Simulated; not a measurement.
**RbH: computed property card**

RbH:
```yaml
crystal:
  lattice:
    - [0.00000, 2.96278, 2.96278]
    - [2.96278, 0.00000, 2.96278]
    - [2.96278, 2.96278, 0.00000]
  atoms:
    - { symbol: Rb, position: [0.50000, 0.50000, 0.50000] }
    - { symbol: H, position: [0.00000, 0.00000, 0.00000] }
```

Space group Fm-3m (No. 225), rock salt; conventional cell a = 5.926 Å, b = 5.926 Å, c = 5.926 Å, α = 90.00°, β = 90.00°, γ = 90.00°.

Method: DFT-PBEsol with PAW potentials. The cell and atoms are relaxed at this level. Other levels are named where they apply.

### Cell and energy

```
Item                                                             Value
-----------------------------------------------------  ---------------
Volume per atom                                               26.01 Å³
Density                                                     2.76 g/cm³
Formation energy from the elements (no fitted shifts)  -17 kJ/mol-atom
```

### Electronic structure

```
Property                                                                          Result
------------------------------------------------  --------------------------------------
Band gap                                                                2.69 eV (direct)
Valence-band maximum                                                                at L
Conduction-band minimum                                      at L (4 equivalent valleys)
Electron effective mass                           0.31, 0.60, 0.60 mₑ (principal values)
Electron effective mass with spin–orbit coupling  0.31, 0.60, 0.60 mₑ (principal values)
Hole effective mass                                 0.40, 1.7, 1.7 mₑ (principal values)
Hole effective mass with spin–orbit coupling        0.40, 1.7, 1.7 mₑ (principal values)
HSE06 gap on the PBEsol cell                                                     3.90 eV
Gap with spin–orbit coupling                                                     2.69 eV
```

### Mechanics

```
Item                                                                          Result
--------------------------------------------  --------------------------------------
Bulk modulus (Birch–Murnaghan fit)                                          12.4 GPa
Pressure derivative B′                                                           3.8
Elastic constants (relaxed ions, GPa)               C11 = 28.2, C12 = 4.6, C44 = 7.7
Mechanical stability                          stable (all eigenvalues of C positive)
Hill bulk and shear moduli                                          12.4 and 9.1 GPa
Young's modulus                                                             22.0 GPa
Poisson's ratio                                                                 0.21
Debye temperature from the elastic constants                                   202 K
```

### Dielectric response

```
Property                                                Value
----------------------------------------  -------------------
Electronic dielectric constant ε∞ (DFPT)                 2.96
Born charges (a third of the trace)       Rb +1.03, H -1.03 e
```

### Charges

```
Quantity                     Value
-------------  -------------------
Bader charges  Rb +0.73, H -0.73 e
```

Measured values beside these (the calculation is for a static lattice, so differences also hold thermal and zero-point effects unless the basis says static lattice):

| quantity | measured | PBEsol | basis and source |
|---|---|---|---|
| ΔH_f (eV/atom) | -0.27 | -0.18 | room temperature; 298 K; as given in Amanda Wang, Ryan Kingsbury, Matthew McDermott et al., Scientific Reports (2021), doi:10.1038/s41598-021-94550-5 |

The workflow started from a Materials Project entry (that database holds measured and hypothetical structures alike); the Crystallography Open Database files this formula in space group No. 225, but the cells were not matched. Its standing as an ambient phase is unchecked. Symmetry was held in the PBEsol relaxation; its stability against distortions is not shown here. The references are the lowest solids computed at this level, not always the standard phases (solids in place of the gases). Scalar-relativistic: spin–orbit coupling is off unless named, which matters more the heavier the elements.

Potentials: the later of the program's two PAW sets.
